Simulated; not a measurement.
**The cluster HgS2: trial inputs and their diagnosis**

Aim: try 3 inputs for the cluster HgS2 as typed, read how each ends, and find what has to change.

Program: an electronic-structure code, Gaussian basis. Level of theory: the settings change from run to run. These are calculated values, not measurements.

3 further runs of the same task are left out: 2 that didn't finish, 1 set aside as unsound or not needed.

## (1) The molecule

The structure was relaxed beforehand with PBE0-D4 in a triple-zeta def2 set. Hg takes a core potential in def2 sets; no spin-orbit term is included.

3 atoms, charge 0, spin multiplicity 1.

Atoms are counted from 1 here; the program's logs count them from 0.

Bond lengths: Hg1–S2 2.227 Å, Hg1–S3 2.227 Å. Angles: S2–Hg1–S3 180.0°.

Coordinates:

```mol
HgS2
  3D, bonds by distance, orders not assigned

  3  2  0  0  0  0  0  0  0  0999 V2000
    0.0001    0.0001    0.0002 Hg  0  0
    2.0857   -0.4056   -0.6662 S   0  0
   -2.0858    0.4055    0.6660 S   0  0
  1  2  8  0
  1  3  8  0
M  END
```

## (2) Input 1

Input file in.yaml:

```yaml
crystal:
  periodic: [false, false, false]
  atoms:
    - {symbol: Hg, position_ang: [0.000080, 0.000140, 0.000174]}
    - {symbol: S, position_ang: [2.085742, -0.405593, -0.666213]}
    - {symbol: S, position_ang: [-2.085822, 0.405453, 0.666039]}
basis:
  gaussian: {orbitals: def2-SVP, fitting: {mean_field: cc-pVTZ-jkfit}}
hamiltonian: {xc: {name: HF}}
correlation: {method: bccd_t}
accuracy: high
scf: {omitted_lower_state_checks: [starts]}
```

Started as:

```
$ dft run in.yaml --threads 2 --pin off --events-out ev --progress --plain --max-ram 4352MiB
```

Output:

```text
Functional definition: HF
  name "HF"
  cite "Fock, Z. Phys. 61, 126 (1930) doi:10.1007/BF01340294"
  parent pbe
  exchange = exact_x
  correlation = 0
these checks for a lower state are left out or cut short: starts
Error: <dir> the basis set cc-pVTZ-JKFIT has no functions for Hg
```

Run time: 0.05 s. Hardware: 2 threads of Arm Neoverse V2, shared host.

**Diagnosis.** Refused before any calculation. The fitting set named has no entry for an element of this molecule. Cure: leave the fitting key out, or name a set that covers all elements and suits the basis.

## (3) Input 2

Input file in.yaml:

```yaml
crystal:
  periodic: [false, false, false]
  atoms:
    - {symbol: Hg, position_ang: [0.000080, 0.000140, 0.000174]}
    - {symbol: S, position_ang: [2.085742, -0.405593, -0.666213]}
    - {symbol: S, position_ang: [-2.085822, 0.405453, 0.666039]}
basis:
  gaussian: {orbitals: def2-SVP, final_grid: {core_spheres: 1, valence_spheres: 1, degree: 3}}
hamiltonian: {xc: {name: r2SCAN}}
scf: {omitted_lower_state_checks: [starts]}
output: {forces: true}
```

Same command.

Output, cut to the lines that bear on the results:

```text
Functional definition: r2SCAN
  name "r2SCAN"
  cite "Furness, Kaplan, Ning, Perdew & Sun, J. Phys. Chem. Lett. 11, 8208 (2020) doi:10.1021/acs.jpclett.0c02405"
  cite "Furness, Kaplan, Ning, Perdew & Sun, J. Phys. Chem. Lett. 11, 9248 (2020) doi:10.1021/acs.jpclett.0c03077"
  parent r2scan
[...]
723 factors; their error is unknown
[...]
a density is far from that of the atoms, so the factors are made again for it
749 factors; integrals over basis functions are off by at most 7.1e-5 eV
[...]
mean field -26086.90842970 eV, -958.6762024498 hartree, gradient 2.2e-5 eV, S^2 0.000000; 0 other end points of the search recorded, 0 dependent functions left out
[...]
reference -26086.90843987 eV, -958.6762028234 hartree; 26, 26 occupied and 42, 42 virtual orbitals, 749 factors
Total energy: -26086.90843987 eV, -958.6762028234 hartree
Atom 0 at     0.000080     0.000140     0.000174 Å, force    -0.012875    -0.021074    -0.026134 eV/Å
Atom 1 at     2.085742    -0.405593    -0.666213 Å, force   -16.505155     3.220763     5.286294 eV/Å
Atom 2 at    -2.085822     0.405453     0.666039 Å, force    16.518029    -3.199689    -5.260160 eV/Å
Dipole moment:     0.000059     0.000098     0.000122 e Å
Checks for a lower state left out: starts
```

Run time: 2.4 s. Hardware: 2 threads of Arm Neoverse V2, shared host.

What is wrong: The run converged, but a converged run isn't a right one. The integration grid is far too coarse. Its energy carries the error of the grid. Cure: drop final_grid and take the default grid.

## (4) Input 3

Input file in.yaml:

```yaml
crystal:
  periodic: [false, false, false]
  atoms:
    - {symbol: Hg, position_ang: [0.000080, 0.000140, 0.000174]}
    - {symbol: S, position_ang: [2.085742, -0.405593, -0.666213]}
    - {symbol: S, position_ang: [-2.085822, 0.405453, 0.666039]}
basis:
  gaussian: {orbitals: def2-SVP}
magnetization: {spin_polarized: true, initial_magnetization: 8}
hamiltonian: {xc: {name: revPBE0}, dispersion: d4, pseudopotentials: {relativity: none}}
scf: {lower_state_search: off}
output: {forces: true}
```

Same command.

Output, cut to the lines that bear on the results:

```text
Functional definition: revPBE0
  name "revPBE0"
  cite "Zhang & Yang, Phys. Rev. Lett. 80, 890 (1998) doi:10.1103/PhysRevLett.80.890"
  cite "Adamo & Barone, J. Chem. Phys. 110, 6158 (1999) doi:10.1063/1.478522"
  cite "Perdew, Burke & Ernzerhof, Phys. Rev. Lett. 77, 3865 (1996) doi:10.1103/PhysRevLett.77.3865"
[...]
642 factors; integrals over basis functions are off by at most 4.1e-4 eV
[...]
mean field -25819.07755036 eV, -948.8335991762 hartree, gradient 1.5e-6 eV, S^2 20.007040; 0 other end points of the search recorded, 0 dependent functions left out
[...]
reference -25819.07758099 eV, -948.8336003021 hartree; 30, 22 occupied and 38, 46 virtual orbitals, 642 factors
Total energy: -25819.29431783 eV, -948.8415652339 hartree
Atom 0 at     0.000080     0.000140     0.000174 Å, force     0.000701     0.000930     0.001144 eV/Å
Atom 1 at     2.085742    -0.405593    -0.666213 Å, force     7.111953    -1.383257    -2.271994 eV/Å
Atom 2 at    -2.085822     0.405453     0.666039 Å, force    -7.112654     1.382327     2.270849 eV/Å
Dipole moment:    -0.000062    -0.000106    -0.000132 e Å
Checks for a lower state left out: stability, starts, cluster_reference, orbital_swaps, neighbouring_geometries, increment
```

It took 2.7 s on 2 threads of Arm Neoverse V2, shared host.

**Diagnosis.** The run converged, but a converged run isn't a right one. The spin is set far too high for this molecule. Its energy belongs to an excited spin state, not the ground state. Fix: set initial_magnetization back to that of the ground state.

## (5) How the tries ended

```csv
input,level,ended,cause,time
1,BCCD(T)/def2-SVP,refused,the fitting set named has no entry for an element of this molecule,0.05 s
2,r2SCAN/def2-SVP,converged,the integration grid is far too coarse,2.4 s
3,revPBE0/def2-SVP,converged,the spin is set far too high for this molecule,2.7 s
```

1 refused, 2 converged. A refusal costs next to no computing time. The dangerous case is the input that converges on a wrong geometry, charge, spin, basis or grid: often only a look at the input shows it.
